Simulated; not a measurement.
**Bulk modulus of some bcc solids**

Method: BLYP (plane waves, PAW). References are measured values corrected to a static lattice.

Values in GPa.

```csv
solid,reference,BLYP,error (%)
bcc Ta,198,181,-8.6
bcc K,3.75,?,?
bcc Cs,2.11 (2.11–2.35),1.61,-24
bcc Mo,265 (265–278),234,-11.7
bcc W,312 (300–328),274,-12.2
bcc V,161,169,+5.0
bcc Fe,174,165,-5.2
```

Problem. Estimate the withheld BLYP value.

Solution. The errors of the other rows run from -24 % to +5.0 %, with a median of -10.1 %; carried to the reference 3.75 it gives 3.37 GPa. The run gives 3.16 GPa (-15.7 %); the row was picked among those where that median comes within half of the row's own error. Over these 7 solids the mean error is -10.3 %, the mean absolute error 11.7 % (median 11.7 %), and the worst case bcc Cs at -24 %; the value is below the reference in 6 of 7 cases.

All these references are brought to a static lattice.

Spin–orbit coupling is left out, also for the solids with elements from indium on (bcc Ta, bcc Cs, bcc W); its size isn't shown.

Brackets give the range of our sources, which can hold other temperatures.

Differences are worked out from the printed values.

Each level is taken at its own relaxed cell. The program's density-functional and Hartree–Fock values are scalar-relativistic unless marked +SOC, with PAW data made under PBE.

The program's runs of these crystals have no spin polarisation, but for bcc Fe.

Density-functional runs with spin start from parallel moments for bcc Fe.

Not in this set, of the bcc solids with a reference value in our tables and a result at some level: 4 for no value at BLYP (not run, a failed fit, an unstable or unbound cell, or a value held back for tests); 2 for sources at odds (antiferromagnetic bcc Cr, bcc Rb). These can be a level's worst cases. Layered and molecular crystals are counted apart. The metals Ce to Yb are counted apart.

References as tabulated in Levämäki et al. (2014), arXiv:1402.3671; doi:10.1021/acs.jctc.3c00612.

The program is an electronic-structure code.
